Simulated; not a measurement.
# Computed properties of YPt3

YPt3 (Cu3Au type, space group No. 221), a = 4.0959 Å, b = 4.0959 Å, c = 4.0959 Å, α = 90.00°, β = 90.00°, γ = 90.00°.

Space group Pm-3m (No. 221), Cu3Au type; conventional cell a = b = c = 4.096 Å, α = β = γ = 90.00°.

Method: the unnamed program at the r²SCAN level (PAW). Geometry: relaxed at this level of theory. Other levels are named where they apply.

**Cell and energy**

```yaml
volume_per_atom: 17.18 Å³
density: 16.29 g/cm³
Formation energy from the elements (no fitted shifts): -1.07 eV/atom
```

**Electronic structure**

```yaml
electronic_character: metallic (no gap)
Density of states at the Fermi level: 0.72 states/eV per atom (mean over ±0.08 eV)
```

Measured values beside these (the calculation is for a static lattice, so differences also hold thermal and zero-point effects unless the basis says static lattice):

| quantity | measured | r²SCAN | basis and source |
|---|---|---|---|
| ΔH_f (eV/atom) | -0.90 | -1.07 | room temperature; 298 K; as given in Amanda Wang, Ryan Kingsbury, Matthew McDermott et al., Scientific Reports (2021), doi:10.1038/s41598-021-94550-5 |

The first step of the workflow began from a Materials Project structure, measured or hypothetical; the Crystallography Open Database files this formula in space group No. 221, but the cells were not matched. Its standing as an ambient phase is unchecked. The r²SCAN relaxation kept the symmetry of its start; whether a distortion lowers the energy is not shown. No spin polarisation was allowed. The references are the lowest solids computed at this level, not always the standard phases. Spin–orbit coupling is left out wherever it is not named.

Potentials: the later of the program's two PAW sets.
